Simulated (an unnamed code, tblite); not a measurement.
# The cluster La2O2: which spin state is lowest

Aim: set other spin states of the cluster La2O2 against its singlet, on many levels of theory.

The runs use the unnamed code, Gaussian basis; as each input shows.

Plan: triplet, relaxed (GFN1-xTB, GFN2-xTB, PBE0-D4/def2-TZVP, PBE-D4/def2-TZVP, r2SCAN-D4/def2-TZVP, LDA/def2-TZVP, ωB97M-V/def2-TZVP, B97M-V/def2-TZVP, PBE-QIDH/def2-TZVP, ωB97X-V/def2-TZVP, PBE+5HF/def2-TZVP, PBE+10HF/def2-TZVP, PBE+15HF/def2-TZVP, PBE+35HF/def2-TZVP, PBE+50HF/def2-TZVP, RPA/def2-TZVP); quintet, relaxed (GFN1-xTB, GFN2-xTB, PBE0-D4/def2-TZVP, PBE-D4/def2-TZVP, r2SCAN-D4/def2-TZVP, LDA/def2-TZVP, ωB97M-V/def2-TZVP, B97M-V/def2-TZVP, PBE-QIDH/def2-TZVP, ωB97X-V/def2-TZVP, PBE+5HF/def2-TZVP, PBE+10HF/def2-TZVP, PBE+15HF/def2-TZVP, PBE+35HF/def2-TZVP, PBE+50HF/def2-TZVP, RPA/def2-TZVP); broken-symmetry singlet, at the geometry of the singlet (PBE0-D4/def2-TZVP, PBE-D4/def2-TZVP, r2SCAN-D4/def2-TZVP); the singlet's energies come from earlier runs.

1 further run of the same task is left out (set aside as unsound or not needed). Runs told in other sessions of the task aren't counted.

## Step 1: The relaxed structure

The singlet was relaxed beforehand with PBE0-D4/def2-TZVP. At that level it is the lowest of the isomers that a small search found.

4 atoms, charge 0, spin multiplicity 1.

Atoms are counted from 1 here; the program's logs count them from 0.

Bond lengths: La1–O3 2.145 Å, La1–O4 2.145 Å, La2–O3 2.145 Å, La2–O4 2.145 Å. Angles: O3–La1–O4 80.3°, O3–La2–O4 80.3°, La1–O3–La2 99.7°, La1–O4–La2 99.7°.

Coordinates:

```tsv
atom	x (Å)	y (Å)	z (Å)
La1	0.11926	1.56854	-0.45964
La2	-0.12014	-1.56865	0.45914
O3	-0.71277	0.38302	1.12194
O4	0.71364	-0.38290	-1.12144
```

La takes a core potential in the def2 sets. No spin-orbit coupling is included.

## Step 2: Relaxing the triplet

in.yaml

```yaml
crystal:
  periodic: [false, false, false]
  atoms:
    - {symbol: La, position_ang: [0.119262, 1.568540, -0.459636]}
    - {symbol: La, position_ang: [-0.120144, -1.568645, 0.459141]}
    - {symbol: O, position_ang: [-0.712767, 0.383017, 1.121943]}
    - {symbol: O, position_ang: [0.713638, -0.382902, -1.121437]}
basis:
  gaussian: {orbitals: def2-TZVP}
magnetization: {spin_polarized: true, initial_magnetization: 2}
hamiltonian: {xc: pbe0, dispersion: d4}
scf: {lower_state_search: "off"}
output: {orbitals: {seedname: orbitals}}
relax: {f_tol: 0.02, max_steps: 100}
```

Run with:

```bash
$ dft run in.yaml --threads 4 --pin off --events-out ev --progress --plain --max-ram 3916MiB
```

The log of the run (excerpt; [...] marks lines left out):

```text
Functional definition: PBE0
  name "PBE0"
  cite "Adamo & Barone, J. Chem. Phys. 110, 6158 (1999) doi:10.1063/1.478522"
  cite "Perdew, Burke & Ernzerhof, Phys. Rev. Lett. 77, 3865 (1996) doi:10.1103/PhysRevLett.77.3865"
  parent pbe
[...]
1010 factors; their error is unknown
[...]
mean field -5813.91767454 eV, -213.6575337244 hartree, gradient 7.2e-6 eV, S^2 2.002793; 0 other end points of the search recorded, 0 dependent functions left out
[...]
reference -5813.91770928 eV, -213.6575350012 hartree; 20, 18 occupied and 122, 124 virtual orbitals, 1010 factors
[...]
relax step   5: F+E_penalty+E_count = -5814.05224635 eV  Δ(F+E_penalty+E_count) = -2.373e-4 eV  max|allowed force component| = 2.384e-3 eV/Å  Δτ_max = 0.0028 Å  (16 SCF iters, accepted)
Total energy: -5814.05228100 eV, -213.6624804204 hartree
Atom 0 at     0.121739     1.597863    -0.468093 Å, force     0.000448    -0.002262     0.001009 eV/Å
Atom 1 at    -0.122148    -1.597898     0.467856 Å, force     0.000761     0.002384    -0.000282 eV/Å
Atom 2 at    -0.704878     0.378607     1.109037 Å, force    -0.000474    -0.000179    -0.000560 eV/Å
Atom 3 at     0.705276    -0.378562    -1.108789 Å, force    -0.000735     0.000057    -0.000167 eV/Å
Dipole moment:    -0.000185    -0.000019    -0.000112 e Å
Checks for a lower state left out: stability, starts, cluster_reference, orbital_swaps, neighbouring_geometries, increment
```

Wall time 5.5 s (4 threads of AMD EPYC 9B45, shared host).

The steps of the relaxation: (the energy doesn't fall at every step)

```tsv
step	energy from step 1 (eV)	largest force component (eV/Å)
1	0.0000	0.8368
2	0.4957	2.4643
3	-0.0250	0.0786
4	-0.0256	0.0809
5	-0.0259	0.0024
```

Distances of close pairs at the start and the end, largest changes first:

```tsv
bond	before (Å)	after (Å)	change (Å)
La1–La2	3.278	3.339	+0.061
La1–O3	2.145	2.158	+0.014
La1–O4	2.145	2.158	+0.013
La2–O4	2.145	2.158	+0.013
La2–O3	2.145	2.158	+0.013
```

## Step 3: Triplet, first pass, PBE0-D4/def2-SVP

start.molden holds the orbitals of an earlier run on this state, given as this run's starting guess.

in.yaml

```yaml
crystal:
  periodic: [false, false, false]
  atoms:
    - {symbol: La, position_ang: [0.121739, 1.597863, -0.468093]}
    - {symbol: La, position_ang: [-0.122148, -1.597898, 0.467856]}
    - {symbol: O, position_ang: [-0.704878, 0.378607, 1.109037]}
    - {symbol: O, position_ang: [0.705276, -0.378562, -1.108789]}
basis:
  gaussian: {orbitals: def2-SVP, initial_orbitals: start.molden}
magnetization: {spin_polarized: true, initial_magnetization: 2}
hamiltonian: {xc: pbe0, dispersion: d4}
output: {orbitals: {seedname: orbitals}}
```

The command is unchanged.

The log of the run (excerpt; [...] marks lines left out):

```text
Functional definition: PBE0
  name "PBE0"
  cite "Adamo & Barone, J. Chem. Phys. 110, 6158 (1999) doi:10.1063/1.478522"
  cite "Perdew, Burke & Ernzerhof, Phys. Rev. Lett. 77, 3865 (1996) doi:10.1103/PhysRevLett.77.3865"
  parent pbe
[...]
932 factors; their error is unknown
[...]
mean field -5809.03104894 eV, -213.4779535460 hartree, gradient 1.7e-5 eV, S^2 2.002855; 7 other end points of the search recorded, 0 dependent functions left out
reference -5809.03107890 eV, -213.4779546468 hartree; 20, 18 occupied and 72, 74 virtual orbitals, 932 factors
Total energy: -5809.13952331 eV, -213.4819399054 hartree
```

It took 4.7 s on 4 threads of AMD EPYC 9B45, shared host.

From the report: HOMO -3.21 eV, LUMO -1.66 eV (over both spins); ⟨S²⟩ 2.003 (pure: 2.00).

## Step 4: Triplet, GFN1-xTB

Tight binding, by tblite at 300 K electronic temperature and without a spin-polarisation term:

```python
tblite.interface.Calculator('GFN1-xTB', numbers, positions, charge=0, uhf=2).singlepoint()
```

Energy -296.1490 eV.

## Step 5: Triplet, GFN2-xTB

Tight binding, by tblite at 300 K electronic temperature and without a spin-polarisation term:

```python
tblite.interface.Calculator('GFN2-xTB', numbers, positions, charge=0, uhf=2).singlepoint()
```

Energy -284.4266 eV.

## Step 6: Triplet, PBE0-D4/def2-TZVP

Changes to in.yaml since step 3:

```diff
@@ -8,5 +8,6 @@
 basis:
-  gaussian: {orbitals: def2-SVP, initial_orbitals: start.molden}
+  gaussian: {orbitals: def2-TZVP, initial_orbitals: start.molden}
 magnetization: {spin_polarized: true, initial_magnetization: 2}
 hamiltonian: {xc: pbe0, dispersion: d4}
+scf: {omitted_lower_state_checks: [starts]}
 output: {orbitals: {seedname: orbitals}}
```

Same command.

The log of the run (excerpt; [...] marks lines left out):

```text
Functional definition: PBE0
  name "PBE0"
  cite "Adamo & Barone, J. Chem. Phys. 110, 6158 (1999) doi:10.1063/1.478522"
  cite "Perdew, Burke & Ernzerhof, Phys. Rev. Lett. 77, 3865 (1996) doi:10.1103/PhysRevLett.77.3865"
  parent pbe
[...]
1010 factors; their error is unknown
[...]
mean field -5813.94380194 eV, -213.6584938887 hartree, gradient 1.3e-5 eV, S^2 2.002785; 0 other end points of the search recorded, 0 dependent functions left out
reference -5813.94383659 eV, -213.6584951618 hartree; 20, 18 occupied and 122, 124 virtual orbitals, 1010 factors
Total energy: -5814.05228099 eV, -213.6624804204 hartree
Checks for a lower state left out: starts
```

Run time: 1.4 s. Hardware: 4 threads of AMD EPYC 9B45, shared host.

From the report: HOMO -3.24 eV, LUMO -1.65 eV (over both spins); ⟨S²⟩ 2.003 (pure: 2.00).

## Step 7: Triplet, PBE-D4/def2-TZVP

Changes to in.yaml since step 6:

```diff
@@ -10,3 +10,3 @@
 magnetization: {spin_polarized: true, initial_magnetization: 2}
-hamiltonian: {xc: pbe0, dispersion: d4}
+hamiltonian: {xc: pbe, dispersion: d4}
 scf: {omitted_lower_state_checks: [starts]}
```

The command is unchanged.

The log of the run (excerpt; [...] marks lines left out):

```text
Functional definition: PBE
  name "PBE"
  cite "Perdew, Burke & Ernzerhof, Phys. Rev. Lett. 77, 3865 (1996) doi:10.1103/PhysRevLett.77.3865"
  parent pbe
[...]
938 factors; their error is unknown
[...]
mean field -5815.65435780 eV, -213.7213556569 hartree, gradient 2.0e-5 eV, S^2 2.002595; 0 other end points of the search recorded, 0 dependent functions left out
reference -5815.65440332 eV, -213.7213573300 hartree; 20, 18 occupied and 122, 124 virtual orbitals, 938 factors
Total energy: -5815.78318337 eV, -213.7260899095 hartree
Checks for a lower state left out: starts
```

Run time: 1.2 s. Hardware: 4 threads of AMD EPYC 9B45, shared host.

HOMO -2.69 eV, LUMO -2.31 eV (over both spins); ⟨S²⟩ 2.003 (pure: 2.00).

## Step 8: Triplet, r2SCAN-D4/def2-TZVP

Changes to in.yaml since step 7:

```diff
@@ -10,3 +10,3 @@
 magnetization: {spin_polarized: true, initial_magnetization: 2}
-hamiltonian: {xc: pbe, dispersion: d4}
+hamiltonian: {xc: r2scan, dispersion: d4}
 scf: {omitted_lower_state_checks: [starts]}
```

The command is unchanged.

The log of the run (excerpt; [...] marks lines left out):

```text
Functional definition: r2SCAN
  name "r2SCAN"
  cite "Furness, Kaplan, Ning, Perdew & Sun, J. Phys. Chem. Lett. 11, 8208 (2020) doi:10.1021/acs.jpclett.0c02405"
  cite "Furness, Kaplan, Ning, Perdew & Sun, J. Phys. Chem. Lett. 11, 9248 (2020) doi:10.1021/acs.jpclett.0c03077"
  parent r2scan
[...]
938 factors; their error is unknown
[...]
mean field -5817.59415788 eV, -213.7926419950 hartree, gradient 2.2e-5 eV, S^2 2.004534; 0 other end points of the search recorded, 0 dependent functions left out
reference -5817.59419779 eV, -213.7926434617 hartree; 20, 18 occupied and 122, 124 virtual orbitals, 938 factors
Total energy: -5817.61758158 eV, -213.7935028002 hartree
Checks for a lower state left out: starts
```

It took 2.5 s on 4 threads of AMD EPYC 9B45, shared host.

HOMO -2.80 eV, LUMO -1.88 eV (over both spins); ⟨S²⟩ 2.005 (pure: 2.00).

## Step 9: Triplet, LDA/def2-TZVP

Changes to in.yaml since step 8:

```diff
@@ -10,3 +10,3 @@
 magnetization: {spin_polarized: true, initial_magnetization: 2}
-hamiltonian: {xc: r2scan, dispersion: d4}
+hamiltonian: {xc: lda}
 scf: {omitted_lower_state_checks: [starts]}
```

Same command.

The log of the run (excerpt; [...] marks lines left out):

```text
Functional definition: SPW92
  name "SPW92"
  cite "Dirac, Proc. Camb. Phil. Soc. 26, 376 (1930) doi:10.1017/S0305004100016108"
  cite "Slater, Phys. Rev. 81, 385 (1951) doi:10.1103/PhysRev.81.385"
  cite "Perdew & Wang, Phys. Rev. B 45, 13244 (1992) doi:10.1103/PhysRevB.45.13244"
[...]
938 factors; their error is unknown
[...]
mean field -5786.49286562 eV, -212.6496905859 hartree, gradient 1.4e-5 eV, S^2 2.002320; 0 other end points of the search recorded, 0 dependent functions left out
reference -5786.49290211 eV, -212.6496919268 hartree; 20, 18 occupied and 122, 124 virtual orbitals, 938 factors
Total energy: -5786.49290211 eV, -212.6496919268 hartree
Checks for a lower state left out: starts
```

Run time: 0.6 s. Hardware: 4 threads of AMD EPYC 9B45, shared host.

Report: HOMO -2.78 eV, LUMO -2.64 eV (over both spins); ⟨S²⟩ 2.002 (pure: 2.00).

## Step 10: Triplet, ωB97M-V/def2-TZVP

Changes to in.yaml since step 9:

```diff
@@ -10,3 +10,3 @@
 magnetization: {spin_polarized: true, initial_magnetization: 2}
-hamiltonian: {xc: lda}
+hamiltonian: {xc: {name: wB97M-V}}
 scf: {omitted_lower_state_checks: [starts]}
```

Same command.

The log of the run (excerpt; [...] marks lines left out):

```text
Functional definition: wB97M-V
  name "wB97M-V"
  cite "Mardirossian & Head-Gordon, J. Chem. Phys. 144, 214110 (2016) doi:10.1063/1.4952647"
  cite "Becke, J. Chem. Phys. 107, 8554 (1997) doi:10.1063/1.475007"
  cite "Vydrov & Van Voorhis, J. Chem. Phys. 133, 244103 (2010) doi:10.1063/1.3521275"
  # Of w^i u^j: cxij and so on, Table III.
[...]
  gx(w, u) = 1 - cx + cx01*u + cx10*w
[...]
938 factors; their error is unknown
262 factors; integrals over basis functions are off by at most 2.6e-5 eV
[...]
mean field -5812.67168862 eV, -213.6117445864 hartree, gradient 2.5e-5 eV, S^2 2.001123; 0 other end points of the search recorded, 0 dependent functions left out
reference -5812.67172767 eV, -213.6117460216 hartree; 20, 18 occupied and 122, 124 virtual orbitals, 938 factors
Total energy: -5812.67172767 eV, -213.6117460216 hartree
Checks for a lower state left out: starts
```

Wall time 4.9 s (4 threads of AMD EPYC 9B45, shared host); peak memory 0.89 GiB.

HOMO -4.63 eV, LUMO -0.21 eV (over both spins); ⟨S²⟩ 2.001 (pure: 2.00).

## Step 11: Triplet, B97M-V/def2-TZVP

Changes to in.yaml since step 10:

```diff
@@ -10,3 +10,3 @@
 magnetization: {spin_polarized: true, initial_magnetization: 2}
-hamiltonian: {xc: {name: wB97M-V}}
+hamiltonian: {xc: {name: B97M-V}}
 scf: {omitted_lower_state_checks: [starts]}
```

The command is unchanged.

The log of the run (excerpt; [...] marks lines left out):

```text
Functional definition: B97M-V
  name "B97M-V"
  cite "Mardirossian & Head-Gordon, J. Chem. Phys. 142, 074111 (2015) doi:10.1063/1.4907719"
  cite "Becke, J. Chem. Phys. 107, 8554 (1997) doi:10.1063/1.475007"
  cite "Vydrov & Van Voorhis, J. Chem. Phys. 133, 244103 (2010) doi:10.1063/1.3521275"
  # Of w^i u^j: cxij and so on, Table III.
[...]
  gx(w, u) = cx00 + cx01*u + cx02*u^2 + (cx10 + cx11*u)*w
[...]
      + integral(e_c_pw_mod_opposite_spin*gos(b97_w_opposite, b97_u_opposite)) + vv10(b, c)
[...]
938 factors; their error is unknown
[...]
mean field -5817.54615132 eV, -213.7908777866 hartree, gradient 2.6e-5 eV, S^2 2.006257; 0 other end points of the search recorded, 0 dependent functions left out
reference -5817.54621425 eV, -213.7908800993 hartree; 20, 18 occupied and 122, 124 virtual orbitals, 938 factors
Total energy: -5817.54621425 eV, -213.7908800993 hartree
Checks for a lower state left out: starts
```

It took 4.4 s on 4 threads of AMD EPYC 9B45, shared host; peak memory 0.67 GiB.

From the report: HOMO -2.48 eV, LUMO -1.87 eV (over both spins); ⟨S²⟩ 2.006 (pure: 2.00).

## Step 12: Triplet, PBE-QIDH/def2-TZVP

Changes to in.yaml since step 11:

```diff
@@ -10,4 +10,3 @@
 magnetization: {spin_polarized: true, initial_magnetization: 2}
-hamiltonian: {xc: {name: B97M-V}}
+hamiltonian: {xc: {name: PBE-QIDH}}
 scf: {omitted_lower_state_checks: [starts]}
-output: {orbitals: {seedname: orbitals}}
```

Same command.

The log of the run (excerpt; [...] marks lines left out):

```text
Functional definition: PBE-QIDH
  name "PBE-QIDH"
  cite "Brémond, Sancho-García, Pérez-Jiménez & Adamo, J. Chem. Phys. 141, 031101 (2014) doi:10.1063/1.4890314"
  cite "Perdew, Burke & Ernzerhof, Phys. Rev. Lett. 77, 3865 (1996) doi:10.1103/PhysRevLett.77.3865"
[...]
1108 factors; integrals over basis functions are off by at most 7.6e-4 eV
[...]
mean field -5799.85155715 eV, -213.1406134446 hartree, gradient 1.8e-6 eV, S^2 2.003540; 0 other end points of the search recorded, 0 dependent functions left out
2 core orbitals not correlated: weight in the atoms' cores, before any rotation towards them, 1.000 or more for the frozen orbitals, at most 0.000 for the correlated occupied ones
reference -5799.85157113 eV, -213.1406139583 hartree; 18, 16 occupied and 122, 124 virtual orbitals, 1108 factors
second order -28.57565537 eV of doubles, -0.00000000 eV of singles
Total energy: -5809.37678958 eV, -213.4906592801 hartree
Checks for a lower state left out: starts
```

It took 2.4 s on 4 threads of AMD EPYC 9B45, shared host.

Report: ⟨S²⟩ 2.004 (pure: 2.00).

## Step 13: Triplet, ωB97X-V/def2-TZVP

Changes to in.yaml since step 12:

```diff
@@ -10,3 +10,4 @@
 magnetization: {spin_polarized: true, initial_magnetization: 2}
-hamiltonian: {xc: {name: PBE-QIDH}}
+hamiltonian: {xc: {name: wB97X-V}}
 scf: {omitted_lower_state_checks: [starts]}
+output: {orbitals: {seedname: orbitals}}
```

Same command.

The log of the run (excerpt; [...] marks lines left out):

```text
Functional definition: wB97X-V
  name "wB97X-V"
  cite "Mardirossian & Head-Gordon, Phys. Chem. Chem. Phys. 16, 9904 (2014) doi:10.1039/C3CP54374A"
  cite "Becke, J. Chem. Phys. 107, 8554 (1997) doi:10.1063/1.475007"
  cite "Vydrov & Van Voorhis, J. Chem. Phys. 133, 244103 (2010) doi:10.1063/1.3521275"
[...]
      + integral(e_c_pw_opposite_spin*poly(b97_u_opposite, cos0, cos1)) + vv10(b, c)
[...]
948 factors; their error is unknown
262 factors; integrals over basis functions are off by at most 2.6e-5 eV
[...]
mean field -5815.33186207 eV, -213.7095041577 hartree, gradient 4.0e-5 eV, S^2 2.001488; 0 other end points of the search recorded, 0 dependent functions left out
reference -5815.33186454 eV, -213.7095042485 hartree; 20, 18 occupied and 122, 124 virtual orbitals, 948 factors
Total energy: -5815.33186454 eV, -213.7095042485 hartree
Checks for a lower state left out: starts
```

Run time: 5 s. Hardware: 4 threads of AMD EPYC 9B45, shared host; peak memory 0.77 GiB.

From the report: HOMO -4.62 eV, LUMO 0.08 eV (over both spins); ⟨S²⟩ 2.001 (pure: 2.00).

## Step 14: Triplet, PBE+5HF/def2-TZVP

Changes to in.yaml since step 13:

```diff
@@ -10,3 +10,3 @@
 magnetization: {spin_polarized: true, initial_magnetization: 2}
-hamiltonian: {xc: {name: wB97X-V}}
+hamiltonian: {xc: {text: "exchange = 0.95*pbe_x + 0.05*exact_x\ncorrelation = pbe_c"}}
 scf: {omitted_lower_state_checks: [starts]}
```

Launched as before.

The log of the run (excerpt; [...] marks lines left out):

```text
Functional definition: unnamed
[...]
938 factors; their error is unknown
[...]
mean field -5815.29143305 eV, -213.7080184184 hartree, gradient 1.6e-5 eV, S^2 2.002629; 0 other end points of the search recorded, 0 dependent functions left out
reference -5815.29147642 eV, -213.7080200123 hartree; 20, 18 occupied and 122, 124 virtual orbitals, 938 factors
Total energy: -5815.29147642 eV, -213.7080200123 hartree
Checks for a lower state left out: starts
```

It took 1.2 s on 4 threads of AMD EPYC 9B45, shared host.

From the report: HOMO -2.80 eV, LUMO -2.17 eV (over both spins); ⟨S²⟩ 2.003 (pure: 2.00).

## Step 15: Triplet, PBE+10HF/def2-TZVP

Changes to in.yaml since step 14:

```diff
@@ -10,3 +10,3 @@
 magnetization: {spin_polarized: true, initial_magnetization: 2}
-hamiltonian: {xc: {text: "exchange = 0.95*pbe_x + 0.05*exact_x\ncorrelation = pbe_c"}}
+hamiltonian: {xc: {text: "exchange = 0.90*pbe_x + 0.10*exact_x\ncorrelation = pbe_c"}}
 scf: {omitted_lower_state_checks: [starts]}
```

The command is unchanged.

The log of the run (excerpt; [...] marks lines left out):

```text
Functional definition: unnamed
[...]
938 factors; their error is unknown
[...]
mean field -5814.93910752 eV, -213.6950706940 hartree, gradient 9.3e-6 eV, S^2 2.002665; 0 other end points of the search recorded, 0 dependent functions left out
reference -5814.93914872 eV, -213.6950722083 hartree; 20, 18 occupied and 122, 124 virtual orbitals, 938 factors
Total energy: -5814.93914872 eV, -213.6950722083 hartree
Checks for a lower state left out: starts
```

It took 1.2 s on 4 threads of AMD EPYC 9B45, shared host.

HOMO -2.91 eV, LUMO -2.04 eV (over both spins); ⟨S²⟩ 2.003 (pure: 2.00).

## Step 16: Triplet, PBE+15HF/def2-TZVP

Changes to in.yaml since step 15:

```diff
@@ -10,3 +10,3 @@
 magnetization: {spin_polarized: true, initial_magnetization: 2}
-hamiltonian: {xc: {text: "exchange = 0.90*pbe_x + 0.10*exact_x\ncorrelation = pbe_c"}}
+hamiltonian: {xc: {text: "exchange = 0.85*pbe_x + 0.15*exact_x\ncorrelation = pbe_c"}}
 scf: {omitted_lower_state_checks: [starts]}
```

The command is unchanged.

The log of the run (excerpt; [...] marks lines left out):

```text
Functional definition: unnamed
[...]
938 factors; their error is unknown
[...]
mean field -5814.59717647 eV, -213.6825049598 hartree, gradient 1.8e-5 eV, S^2 2.002704; 0 other end points of the search recorded, 0 dependent functions left out
reference -5814.59721550 eV, -213.6825063942 hartree; 20, 18 occupied and 122, 124 virtual orbitals, 938 factors
Total energy: -5814.59721550 eV, -213.6825063942 hartree
Checks for a lower state left out: starts
```

It took 1.4 s on 4 threads of AMD EPYC 9B45, shared host.

From the report: HOMO -3.02 eV, LUMO -1.91 eV (over both spins); ⟨S²⟩ 2.003 (pure: 2.00).

## Step 17: Triplet, PBE+35HF/def2-TZVP

Changes to in.yaml since step 16:

```diff
@@ -10,3 +10,3 @@
 magnetization: {spin_polarized: true, initial_magnetization: 2}
-hamiltonian: {xc: {text: "exchange = 0.85*pbe_x + 0.15*exact_x\ncorrelation = pbe_c"}}
+hamiltonian: {xc: {text: "exchange = 0.65*pbe_x + 0.35*exact_x\ncorrelation = pbe_c"}}
 scf: {omitted_lower_state_checks: [starts]}
```

Same command.

The log of the run (excerpt; [...] marks lines left out):

```text
Functional definition: unnamed
[...]
1070 factors; their error is unknown
[...]
mean field -5813.32969511 eV, -213.6359258790 hartree, gradient 1.4e-5 eV, S^2 2.002867; 0 other end points of the search recorded, 0 dependent functions left out
reference -5813.32972532 eV, -213.6359269890 hartree; 20, 18 occupied and 122, 124 virtual orbitals, 1070 factors
Total energy: -5813.32972532 eV, -213.6359269890 hartree
Checks for a lower state left out: starts
```

Run time: 1.4 s. Hardware: 4 threads of AMD EPYC 9B45, shared host.

From the report: HOMO -3.46 eV, LUMO -1.41 eV (over both spins); ⟨S²⟩ 2.003 (pure: 2.00).

## Step 18: Triplet, PBE+50HF/def2-TZVP

Changes to in.yaml since step 17:

```diff
@@ -10,3 +10,3 @@
 magnetization: {spin_polarized: true, initial_magnetization: 2}
-hamiltonian: {xc: {text: "exchange = 0.65*pbe_x + 0.35*exact_x\ncorrelation = pbe_c"}}
+hamiltonian: {xc: {text: "exchange = 0.50*pbe_x + 0.50*exact_x\ncorrelation = pbe_c"}}
 scf: {omitted_lower_state_checks: [starts]}
```

Same command.

The log of the run (excerpt; [...] marks lines left out):

```text
Functional definition: unnamed
[...]
1160 factors; their error is unknown
[...]
mean field -5812.47893253 eV, -213.6046609309 hartree, gradient 1.7e-5 eV, S^2 2.002984; 0 other end points of the search recorded, 0 dependent functions left out
reference -5812.47895598 eV, -213.6046617926 hartree; 20, 18 occupied and 122, 124 virtual orbitals, 1160 factors
Total energy: -5812.47895598 eV, -213.6046617926 hartree
Checks for a lower state left out: starts
```

Run time: 1.4 s. Hardware: 4 threads of AMD EPYC 9B45, shared host.

Report: HOMO -3.79 eV, LUMO -1.07 eV (over both spins); ⟨S²⟩ 2.003 (pure: 2.00).

[end of part 1 of 3]
